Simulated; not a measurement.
**B2SiH (sextet): one geometry, many settings**

Aim: run B2SiH (sextet) at one geometry under a spread of methods and options, and see what each costs and gives.

Computed with an electronic-structure code, Gaussian basis. Level: the settings change from run to run.

26 further runs of the same task are left out: 13 that didn't finish, 13 set aside as unsound or not needed.

### 1 The system

The geometry is a PBE0/def2-TZVP stationary point (not a proven minimum) of the parent state, kept for this charge and spin.

4 atoms, charge 0, spin multiplicity 6.

Atoms are counted from 1 here; the program's logs count them from 0.

Bond lengths: B1–B2 1.579 Å, B2–Si3 1.996 Å, B2–H4 1.210 Å. Angles: B1–B2–Si3 136.4°, B1–B2–H4 115.9°, Si3–B2–H4 107.7°.

### 2 CCSD/cc-pVDZ

File in.yaml:

```yaml
crystal:
  periodic: [false, false, false]
  atoms:
    - {symbol: B, position_ang: [0.000000, -0.380732, 2.150191]}
    - {symbol: B, position_ang: [0.000000, 0.405618, 0.780388]}
    - {symbol: Si, position_ang: [0.000000, -0.067455, -1.159082]}
    - {symbol: H, position_ang: [0.000000, 1.612658, 0.864045]}
basis:
  gaussian: {orbitals: cc-pVDZ}
magnetization: {spin_polarized: true, initial_magnetization: 5}
hamiltonian: {xc: {name: PBE0}}
correlation: {method: ccsd, electrons: valence}
```

Started as:

```bash
dft run in.yaml --threads 1 --pin off --events-out ev --progress --plain --max-ram 2393MiB
```

What it wrote (excerpt; [...] marks lines left out):

```text
Functional definition: PBE0
  name "PBE0"
  cite "Adamo & Barone, J. Chem. Phys. 110, 6158 (1999) doi:10.1063/1.478522"
  cite "Perdew, Burke & Ernzerhof, Phys. Rev. Lett. 77, 3865 (1996) doi:10.1103/PhysRevLett.77.3865"
  parent pbe
[...]
493 factors; integrals over basis functions are off by at most 1.2e-3 eV
[...]
mean field -9232.55708357 eV, -339.2902147691 hartree, gradient 7.4e-6 eV, S^2 8.754777; 2 other end points of the search recorded, 0 dependent functions left out
7 core orbitals not correlated: weight in the atoms' cores, before any rotation towards them, 1.000 or more for the frozen orbitals, at most 0.000 for the correlated occupied ones
reference -9214.70428008 eV, -338.6341363421 hartree; 8, 3 occupied and 36, 41 virtual orbitals, 493 factors
second order -4.67474397 eV of doubles, -0.18723540 eV of singles
cycle   1  -5.41123076 eV  change   -5.5e-1 eV  update   6.7e-2
[...]
cycle  13  -5.65309008 eV  change    3.2e-6 eV  update   6.9e-6
Total energy: -9220.35737016 eV, -338.8418835708 hartree
```

Run time: 2.3 s. Hardware: 1 thread of Arm Neoverse V2, shared host.

From the report: ⟨S²⟩ of the determinant 8.755 (pure sextet: 8.75); correlation -5.6531 eV; T1 0.017; largest double amplitude 0.05. The orbitals are Kohn-Sham ones, so correlation energy and T1 don't compare with those on Hartree-Fock orbitals.

### 3 MP2 on ROHF/cc-pVDZ

Changes to in.yaml since step 2:

```diff
@@ -9,4 +9,4 @@
   gaussian: {orbitals: cc-pVDZ}
-magnetization: {spin_polarized: true, initial_magnetization: 5}
-hamiltonian: {xc: {name: PBE0}}
-correlation: {method: ccsd, electrons: valence}
+magnetization: {spin_polarized: false, initial_magnetization: 5}
+correlation: {method: mp2, electrons: outside_noble_gas}
+scf: {lower_state_search: off}
```

Launched as before.

What it wrote (excerpt; [...] marks lines left out):

```text
Functional definition: HF
  name "HF"
  cite "Fock, Z. Phys. 61, 126 (1930) doi:10.1007/BF01340294"
  parent pbe
[...]
493 factors; integrals over basis functions are off by at most 1.2e-3 eV
[...]
mean field -9215.05720189 eV, -338.6471059792 hartree, gradient 3.0e-6 eV, S^2 8.750000; 0 other end points of the search recorded, 0 dependent functions left out
7 core orbitals not correlated: weight in the atoms' cores, before any rotation towards them, 1.000 or more for the frozen orbitals, at most 0.000 for the correlated occupied ones
reference -9215.05720189 eV, -338.6471059792 hartree; 8, 3 occupied and 36, 41 virtual orbitals, 493 factors
second order -4.24653115 eV of doubles, -0.04798404 eV of singles
Total energy: -9219.35171708 eV, -338.8049265015 hartree
Checks for a lower state left out: stability, starts, cluster_reference, orbital_swaps, neighbouring_geometries, increment
```

It took 0.27 s on 1 thread of Arm Neoverse V2, shared host.

### 4 CCSD(T) on UHF/cc-pVDZ

Changes to in.yaml since step 3:

```diff
@@ -9,4 +9,3 @@
   gaussian: {orbitals: cc-pVDZ}
-magnetization: {spin_polarized: false, initial_magnetization: 5}
-correlation: {method: mp2, electrons: outside_noble_gas}
-scf: {lower_state_search: off}
+magnetization: {spin_polarized: true, initial_magnetization: 5}
+correlation: {method: ccsd_t, electrons: valence}
```

The command is unchanged.

What it wrote (excerpt; [...] marks lines left out):

```text
Functional definition: HF
  name "HF"
  cite "Fock, Z. Phys. 61, 126 (1930) doi:10.1007/BF01340294"
  parent pbe
[...]
493 factors; integrals over basis functions are off by at most 1.2e-3 eV
[...]
mean field -9215.13219634 eV, -338.6498619746 hartree, gradient 2.1e-6 eV, S^2 8.757943; 9 other end points of the search recorded, 0 dependent functions left out
determinant -9215.13219634 eV, -338.6498619746 hartree, with singles and doubles -9220.42795628 eV, -338.8444775628 hartree
determinant -9213.97588554 eV, -338.6073683365 hartree, with singles and doubles -9219.40281908 eV, -338.8068044654 hartree
determinant -9213.28725467 eV, -338.5820616189 hartree, with singles and doubles -9218.78191125 eV, -338.7839865238 hartree
determinant -9213.28429194 eV, -338.5819527402 hartree, with singles and doubles -9218.78807638 eV, -338.7842130881 hartree
7 core orbitals not correlated: weight in the atoms' cores, before any rotation towards them, 1.000 or more for the frozen orbitals, at most 0.000 for the correlated occupied ones
reference -9215.13219634 eV, -338.6498619746 hartree; 8, 3 occupied and 36, 41 virtual orbitals, 493 factors
second order -4.23009970 eV of doubles, -0.00000000 eV of singles
cycle   1  -5.29615044 eV  change   -3.9e-4 eV  update   1.2e-3
[...]
cycle   8  -5.29665681 eV  change    4.9e-6 eV  update   7.5e-6
perturbative correction -0.20926668 eV, -0.0076904085 hartree
Total energy: -9220.63811983 eV, -338.8522009307 hartree
```

It took 5.5 s on 1 thread of Arm Neoverse V2, shared host.

From the report: ⟨S²⟩ of the determinant 8.758 (pure sextet: 8.75); correlation -5.5059 eV; T1 0.034; largest double amplitude 0.05.

### 5 MRCISD+Q(relaxed)(5,8)/6-31G

Changes to in.yaml since step 4:

```diff
@@ -8,4 +8,6 @@
 basis:
-  gaussian: {orbitals: cc-pVDZ}
-magnetization: {spin_polarized: true, initial_magnetization: 5}
-correlation: {method: ccsd_t, electrons: valence}
+  gaussian: {orbitals: 6-31G}
+magnetization: {spin_polarized: false, initial_magnetization: 5}
+correlation: {method: fic_mrcisd_q_relaxed, electrons: valence, active_space: {window: {electrons: 5, orbitals: 8}, states: [{multiplicity: 6, weights: [1, 1]}]}}
+accuracy: high
+scf: {lower_state_search: off}
```

Launched as before.

What it wrote (excerpt; [...] marks lines left out):

```text
Functional definition: HF
  name "HF"
  cite "Fock, Z. Phys. 61, 126 (1930) doi:10.1007/BF01340294"
  parent pbe
[...]
779 factors; integrals over basis functions are off by at most 3.6e-9 eV
[...]
mean field -9213.94885527 eV, -338.6063749923 hartree, gradient 3.2e-8 eV, S^2 8.750000; 0 other end points of the search recorded, 0 dependent functions left out
reference -9213.94885527 eV, -338.6063749923 hartree; 15, 10 occupied and 18, 23 virtual orbitals, 779 factors
state -9213.97929006 eV, -338.6074934502 hartree
state -9212.82119389 eV, -338.5649342009 hartree
contracted CI cycle   1: correlation 0.00000000 eV, 0.0000000000 hartree, residual 1.13e1 eV
contracted CI cycle   2: correlation -2.79775886 eV, -0.1028157417 hartree, residual 2.23e0 eV
contracted CI cycle   3: correlation -2.94615979 eV, -0.1082693751 hartree, residual 8.65e-1 eV
[...]
contracted CI cycle  10: correlation -2.94926473 eV, -0.1083834798 hartree, residual 1.88e-3 eV
contracted CI cycle  11: correlation -2.94926484 eV, -0.1083834839 hartree, residual 6.61e-4 eV
contracted CI cycle  12: correlation -2.94926486 eV, -0.1083834844 hartree, residual 2.52e-4 eV
contracted CI cycle  13: correlation -2.94926486 eV, -0.1083834845 hartree, residual 1.04e-4 eV
contracted CI cycle  14: correlation -2.94926486 eV, -0.1083834845 hartree, residual 4.03e-5 eV
contracted CI cycle  15: correlation -2.94926486 eV, -0.1083834845 hartree, residual 1.49e-5 eV
contracted CI cycle  16: correlation -2.94926486 eV, -0.1083834845 hartree, residual 6.12e-6 eV
contracted CI cycle  17: correlation -2.94926486 eV, -0.1083834845 hartree, residual 2.52e-6 eV
state -9212.82119389 eV, -338.5649342009 hartree; corrected -9216.05110129 eV, -338.6836311085 hartree
Total energy: -9216.64093964 eV, -338.7053072682 hartree
Checks for a lower state left out: stability, starts, cluster_reference, orbital_swaps, neighbouring_geometries, increment
```

Run time: 3.1 s. Hardware: 1 thread of Arm Neoverse V2, shared host.

From the report: 31 determinants; active occupations (of the averaged states) 1.00, 1.00, 1.00, 0.99, 0.50, 0.50, 0.01, 0.00.

### 6 BCCD on UHF/6-31G*

File in.yaml:

```yaml
crystal:
  periodic: [false, false, false]
  atoms:
    - {symbol: B, position_ang: [0.000000, -0.380732, 2.150191]}
    - {symbol: B, position_ang: [0.000000, 0.405618, 0.780388]}
    - {symbol: Si, position_ang: [0.000000, -0.067455, -1.159082]}
    - {symbol: H, position_ang: [0.000000, 1.612658, 0.864045]}
basis:
  gaussian: {orbitals: "6-31G*"}
magnetization: {spin_polarized: true, initial_magnetization: 5}
hamiltonian: {pseudopotentials: {relativity: scalar}}
correlation: {method: bccd, electrons: valence, diis_vectors: 1}
```

Launched as before.

What it wrote (excerpt; [...] marks lines left out):

```text
Functional definition: HF
  name "HF"
  cite "Fock, Z. Phys. 61, 126 (1930) doi:10.1007/BF01340294"
  parent pbe
[...]
479 factors; integrals over basis functions are off by at most 9.8e-4 eV
[...]
mean field -9229.70930781 eV, -339.1855609402 hartree, gradient 2.4e-6 eV, S^2 8.756832; 5 other end points of the search recorded, 0 dependent functions left out
determinant -9229.70930781 eV, -339.1855609402 hartree, with singles and doubles -9234.68934083 eV, -339.3685737784 hartree
determinant -9228.51346778 eV, -339.1416146298 hartree, with singles and doubles -9233.60607139 eV, -339.3287643608 hartree
7 core orbitals not correlated: weight in the atoms' cores, before any rotation towards them, 1.000 or more for the frozen orbitals, at most 0.000 for the correlated occupied ones
reference -9229.70930781 eV, -339.1855609402 hartree; 8, 3 occupied and 36, 41 virtual orbitals, 479 factors
second order -4.00252642 eV of doubles, -0.00000000 eV of singles
cycle   1  -4.97558200 eV  change    4.5e-3 eV  update   9.5e-3
[...]
cycle  14  -4.97235791 eV  change   -3.4e-6 eV  update   5.7e-6
Total energy: -9234.68166572 eV, -339.3682917232 hartree
Relativity: scalar
```

Wall time 3.4 s (1 thread of Arm Neoverse V2, shared host).

From the report: ⟨S²⟩ of the determinant 8.757 (pure sextet: 8.75); correlation -4.9724 eV; largest double amplitude 0.05.

### 7 CCSD(T)/cc-pVDZ

Changes to in.yaml since step 6:

```diff
@@ -8,5 +8,6 @@
 basis:
-  gaussian: {orbitals: "6-31G*"}
+  gaussian: {orbitals: cc-pVDZ}
 magnetization: {spin_polarized: true, initial_magnetization: 5}
-hamiltonian: {pseudopotentials: {relativity: scalar}}
-correlation: {method: bccd, electrons: valence, diis_vectors: 1}
+hamiltonian: {xc: {name: PBE}}
+correlation: {method: ccsd_t, electrons: outside_noble_gas}
+output: {forces: true}
```

Launched as before.

What it wrote (excerpt; [...] marks lines left out):

```text
Functional definition: PBE
  name "PBE"
  cite "Perdew, Burke & Ernzerhof, Phys. Rev. Lett. 77, 3865 (1996) doi:10.1103/PhysRevLett.77.3865"
  parent pbe
[...]
493 factors; integrals over basis functions are off by at most 1.2e-3 eV
[...]
mean field -9231.43130130 eV, -339.2488430340 hartree, gradient 2.3e-6 eV, S^2 8.753949; 7 other end points of the search recorded, 0 dependent functions left out
7 core orbitals not correlated: weight in the atoms' cores, before any rotation towards them, 1.000 or more for the frozen orbitals, at most 0.000 for the correlated occupied ones
reference -9214.38814812 eV, -338.6225187069 hartree; 8, 3 occupied and 36, 41 virtual orbitals, 493 factors
second order -4.82252766 eV of doubles, -0.32914979 eV of singles
cycle   1  -5.65245796 eV  change   -5.0e-1 eV  update   6.9e-2
[...]
cycle  18  -5.90701283 eV  change    7.7e-8 eV  update   2.1e-7
perturbative correction -0.23312910 eV, -0.0085673363 hartree
[...]
Total energy: -9220.52829005 eV, -338.8481647607 hartree
Atom 0 at     0.000000    -0.380732     2.150191 Å, force    -0.000000    -0.793029     0.901050 eV/Å
Atom 1 at     0.000000     0.405618     0.780388 Å, force     0.000000     1.179317    -0.246659 eV/Å
Atom 2 at     0.000000    -0.067455    -1.159082 Å, force    -0.000000    -0.531872    -0.866517 eV/Å
Atom 3 at     0.000000     1.612658     0.864045 Å, force    -0.000000     0.145584     0.212127 eV/Å
Dipole moment:    -0.000000     0.001867     0.167464 e Å
```

Wall time 9.5 s (1 thread of Arm Neoverse V2, shared host).

From the report: ⟨S²⟩ of the determinant 8.754 (pure sextet: 8.75); correlation -6.1401 eV; T1 0.030; largest double amplitude 0.05. The orbitals are Kohn-Sham ones, so correlation energy and T1 don't compare with those on Hartree-Fock orbitals.

### 8 All runs side by side

Where basis and cores are those of an earlier UCCSDT(Q)/cc-pVDZ run (-9220.7025 eV), and the state is the same kind, the miss against it is given.

| level | correlated | functions | energy (eV) | from UCCSDT(Q) (meV) | time |
| --- | --- | --- | --- | --- | --- |
| CCSD/cc-pVDZ (on PBE0 orbitals) | valence | 51 | -9220.3574 | 345.1 | 2.3 s |
| MP2 on ROHF/cc-pVDZ | outside noble gas | 51 | -9219.3517 | 1350.8 | 0.27 s |
| CCSD(T) on UHF/cc-pVDZ | valence | 51 | -9220.6381 | 64.3 | 5.5 s |
| MRCISD+Q(relaxed)(5,8)/6-31G (mean of several states) | valence | 33 | -9216.6409 |  | 3.1 s |
| BCCD on UHF/6-31G* (relativity set) | valence | 51 | -9234.6817 |  | 3.4 s |
| CCSD(T)/cc-pVDZ (on PBE orbitals) | outside noble gas | 51 | -9220.5283 | 174.2 | 9.5 s |

### 9 What came out

| quantity | value |
| --- | --- |
| runs | 6 |
| quickest | MP2 on ROHF/cc-pVDZ, 0.27 s |
| slowest | CCSD(T)/cc-pVDZ (on PBE orbitals), 9.5 s |

What this shows: Total energies in different bases, with other cores or another treatment of relativity can't be set against each other. CCSD(T)/cc-pVDZ (on PBE orbitals) took 35 times as long as MP2 on ROHF/cc-pVDZ; the jobs differ in more than the method. Among the correlated runs with a miss given, it spans +64 to +1351 meV. Cores frozen from Kohn-Sham orbitals shift the total energy.
